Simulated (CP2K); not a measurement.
# SiH3Cl (chlorosilane): PBE/DZVP-MOLOPT-SR-GTH (core potential)

What is the energy change on altering one bond length of SiH3Cl (chlorosilane) at PBE/DZVP-MOLOPT-SR-GTH (core potential)? 

The results are computed with CP2K 2026.2.

1 further run of the same task is left out (set aside as unsound or not needed).

**Experimental background.**

NIST CCCBDB quotes, for the gas: dipole moment 1.31 D.

How close the calculation comes is told below.

**1. Starting point**

The species is SiH3Cl (5 atoms), meant as a singlet with charge 0. As SMILES, `[SiH3]Cl`. The shape is that of a PBE0-D4/def2-TZVP optimisation.

Bond lengths: Si1–Cl2 2.054 Å, Si1–H3 1.481 Å, Si1–H4 1.481 Å, Si1–H5 1.481 Å. Angles: Cl2–Si1–H3 108.5°, Cl2–Si1–H4 108.5°, Cl2–Si1–H5 108.5°, H3–Si1–H4 110.4°, H3–Si1–H5 110.4°, H4–Si1–H5 110.4°.

**2. A single-point energy at PBE/DZVP-MOLOPT-SR-GTH (core potential)**

Contents of job.inp:

```
&GLOBAL
  PROJECT job
  RUN_TYPE ENERGY
  PRINT_LEVEL MEDIUM
&END GLOBAL

&FORCE_EVAL
  METHOD QUICKSTEP
  &DFT
    BASIS_SET_FILE_NAME BASIS_MOLOPT
    POTENTIAL_FILE_NAME GTH_POTENTIALS
    &QS
      METHOD GPW
      EPS_DEFAULT 1.0E-10
    &END QS
    &MGRID
      CUTOFF 400
      REL_CUTOFF 50
      NGRIDS 4
    &END MGRID
    &POISSON
      PERIODIC NONE
      POISSON_SOLVER MULTIPOLE
    &END POISSON
    &SCF
      SCF_GUESS ATOMIC
      EPS_SCF 1.0E-06
      MAX_SCF 150
      ADDED_MOS 3
      &DIAGONALIZATION
        ALGORITHM STANDARD
      &END DIAGONALIZATION
      &MIXING
        METHOD DIRECT_P_MIXING
        ALPHA 0.4
      &END MIXING
    &END SCF
    &XC
      &XC_FUNCTIONAL PBE
      &END XC_FUNCTIONAL
    &END XC
    &PRINT
      &MOMENTS
        PERIODIC F
        REFERENCE COM
        MAX_MOMENT 1
      &END MOMENTS
      &MO ON
        ENERGIES T
        OCCUPATION_NUMBERS T
        NDIGITS 6
        &EACH
          QS_SCF 0
        &END EACH
        ADD_LAST NUMERIC
      &END MO
      &HIRSHFELD OFF
      &END HIRSHFELD
    &END PRINT
  &END DFT
  &SUBSYS
    &CELL
      ABC 9.8 9.1 9.4
      PERIODIC NONE
    &END CELL
    &COORD
      UNIT bohr
      Si    -0.2116493     0.0351489    -0.0583925
      Cl     3.4738835    -0.9703744     0.6234206
      H     -1.7969406    -0.9227533     2.0392035
      H     -1.0104366    -1.1068126    -2.4848009
      H     -0.3605597     2.8258964    -0.1978543
    &END COORD
    &TOPOLOGY
      &CENTER_COORDINATES
      &END CENTER_COORDINATES
    &END TOPOLOGY
    &KIND Si
      BASIS_SET DZVP-MOLOPT-SR-GTH-q4
      POTENTIAL GTH-PBE-q4
    &END KIND
    &KIND Cl
      BASIS_SET DZVP-MOLOPT-SR-GTH-q7
      POTENTIAL GTH-PBE-q7
    &END KIND
    &KIND H
      BASIS_SET DZVP-MOLOPT-SR-GTH-q1
      POTENTIAL GTH-PBE-q1
    &END KIND
  &END SUBSYS
&END FORCE_EVAL
```

Run with:

```
$ OMP_NUM_THREADS=1 cp2k.psmp -i job.inp > job.out 2>&1
```

Log:

```text
CP2K| version string:                                       CP2K version 2026.2
[...]
 GLOBAL| Method name                                                        CP2K
[...]
 GLOBAL| Run type                                                         ENERGY
[...]
 DFT| Spin restricted Kohn-Sham (RKS) calculation                            RKS
 DFT| Multiplicity                                                             1
[...]
 DFT| Charge                                                                   0
[...]
 FUNCTIONAL| PBE:
 QS| Method:                                                                 GPW
[...]
 QS| Density cutoff [a.u.]:                                                200.0
[...]
 QS| Relative density cutoff [a.u.]:                                        25.0
[...]
                             - Atoms:                                          5
[...]
                             - Spherical basis functions:                     41
[...]
 Number of electrons:                                                         14
[...]
     1 P_Mix/Diag. 0.40E+00    1.0     1.17132371       -20.2691733340 -2.03E+01
[...]
    11 DIIS/Diag.  0.50E-06    1.0     0.00000057       -20.7031542975 -3.88E-11
  *** SCF run converged in    11 steps ***
[...]
  Overlap energy of the core charge distribution:               0.00000003105790
  Self energy of the core charge distribution:                -48.20318210211513
  Core Hamiltonian energy:                                     11.43570815049666
  Hartree energy:                                              21.23223925983987
  Exchange-correlation energy:                                 -5.16791963679736
  Total energy:                                               -20.70315429751807
[...]
                     Mulliken Population Analysis
 #  Atom  Element  Kind  Atomic population                           Net charge
       1     Si       1          4.031269                             -0.031269
       2     Cl       2          7.145773                             -0.145773
       3     H        3          0.941198                              0.058802
       4     H        3          0.941051                              0.058949
       5     H        3          0.940710                              0.059290
 # Total charge                             14.000000                  0.000000
[...]
  Dipole moment [Debye]
    X= -0.1150537E+01 Y=  0.3236889E+00 Z= -0.2168102E+00  Total=      1.2147086
 ENERGY| Total FORCE_EVAL ( QS ) energy [hartree]            -20.703154297518068
[...]
```

It took 13 s on 1 thread of Arm Neoverse V1, shared host; peak memory 0.72 GiB.

**3. The distorted shape**

Contents of mol.inp:

```
&force_eval
    method Quickstep
    &dft
        basis_set_file_name BASIS_MOLOPT
        potential_file_name GTH_POTENTIALS
        charge 0
        multiplicity 1
        &qs
            method GPW
            eps_default 1.0E-10
        &end qs
        &mgrid
            cutoff 400
            rel_cutoff 50
            ngrids 4
        &end mgrid
        &poisson
            periodic NONE
            poisson_solver MULTIPOLE
        &end poisson
        &scf
            scf_guess ATOMIC
            eps_scf 1.0E-06
            max_scf 30
            &ot ON
                minimizer DIIS
                preconditioner FULL_SINGLE_INVERSE
            &end ot
            &outer_scf
                eps_scf 1.0E-06
                max_scf 5
            &end outer_scf
        &end scf
        &xc
            &xc_functional PBE
            &end xc_functional
        &end xc
        &print
            &moments
                periodic F
                reference COM
                max_moment 1
            &end moments
            &mo_cubes
                nlumo 5
                nhomo -1
                write_cube F
            &end mo_cubes
            &hirshfeld OFF
            &end hirshfeld
        &end print
    &end dft
    &subsys
        &cell
            abc [angstrom] 9.8 10.9 9.4
            periodic NONE
        &end cell
        &coord
            Si     4.344300     4.127685     4.787000
            Cl     6.294600     3.595585     5.147800
            H      3.505400     3.620785     5.897000
            H      3.921600     3.523385     3.503000
            H      4.170942     7.376615     4.624642
        &end coord
        &kind Si
            basis_set DZVP-MOLOPT-SR-GTH-q4
            potential GTH-PBE-q4
        &end kind
        &kind Cl
            basis_set DZVP-MOLOPT-SR-GTH-q7
            potential GTH-PBE-q7
        &end kind
        &kind H
            basis_set DZVP-MOLOPT-SR-GTH-q1
            potential GTH-PBE-q1
        &end kind
    &end subsys
&end force_eval

&global
    project mol
    run_type ENERGY
    print_level MEDIUM
&end global
```

Run with:

```
$ OMP_NUM_THREADS=1 cp2k.psmp mol.inp > mol.out
```

Log, cut to the lines that bear on the results:

```text
CP2K| version string:                                       CP2K version 2026.2
[...]
 GLOBAL| Method name                                                        CP2K
[...]
 GLOBAL| Run type                                                         ENERGY
[...]
 DFT| Spin restricted Kohn-Sham (RKS) calculation                            RKS
 DFT| Multiplicity                                                             1
[...]
 DFT| Charge                                                                   0
[...]
 FUNCTIONAL| PBE:
 QS| Method:                                                                 GPW
[...]
 QS| Density cutoff [a.u.]:                                                200.0
[...]
 QS| Relative density cutoff [a.u.]:                                        25.0
[...]
                             - Atoms:                                          5
[...]
                             - Spherical basis functions:                     41
[...]
 Number of electrons:                                                         14
[...]
     1 OT DIIS     0.80E-01    1.2     0.24114955       -19.1384046702 -1.91E+01
[...]
     4 OT DIIS     0.80E-01    1.2     0.00000024       -20.5143832659 -1.60E-11
  *** SCF run converged in     4 steps ***
[...]
  Overlap energy of the core charge distribution:               0.00000002096663
  Self energy of the core charge distribution:                -48.20318210211513
  Core Hamiltonian energy:                                     11.38539890778922
  Hartree energy:                                              21.35797091982888
  Exchange-correlation energy:                                 -5.05457101240714
  Total energy:                                               -20.51438326593755
[...]
                     Mulliken Population Analysis
 #  Atom  Element  Kind  Atomic population                           Net charge
       1     Si       1          4.139836                             -0.139836
       2     Cl       2          7.121089                             -0.121089
       3     H        3          0.931246                              0.068754
       4     H        3          0.931194                              0.068806
[...]
  Dipole moment [Debye]
    X= -0.9784789E+00 Y=  0.1069362E+01 Z= -0.2152483E+00  Total=      1.4653625
[...]
 HOMO - LUMO gap [eV] :    1.538569
 ENERGY| Total FORCE_EVAL ( QS ) energy [hartree]            -20.514383265937553
[...]
```

It took 42 s on 1 thread of Arm Neoverse V1, shared host; peak memory 0.8 GiB.

**4. Results**

Level: PBE/DZVP-MOLOPT-SR-GTH (core potential).

| quantity | value |
| --- | --- |
| first shape: total energy | -20.70315 Eh |
| first shape: dipole moment | 1.21 D |
| first shape: HOMO energy | -7.54 eV |
| first shape: LUMO energy | -0.86 eV |
| first shape: HOMO–LUMO gap | 6.68 eV |
| distorted shape: total energy | -20.51438 Eh |
| distorted shape: dipole moment | 1.47 D |
| distorted shape: HOMO energy | -5.17 eV |
| distorted shape: LUMO energy | -3.63 eV |
| distorted shape: HOMO–LUMO gap | 1.54 eV |
| energy change with the Si1–H5 bond stretched from 1.481 to 3.258 Å | 5.137 eV |

One bond (distorted shape) is far stretched, which a spin-restricted single reference describes badly; a broken-symmetry solution may lie lower. With the Si1–H5 bond stretched from 1.481 to 3.258 Å the energy rises by 5.14 eV (118 kcal/mol). The first shape isn't relaxed at this level, so the change isn't measured from a minimum. A restricted reference can't describe the breaking bond well at this length. The measured dipole moment is 1.31 D (NIST CCCBDB); the computed value is 0.10 D (7 %) too low.
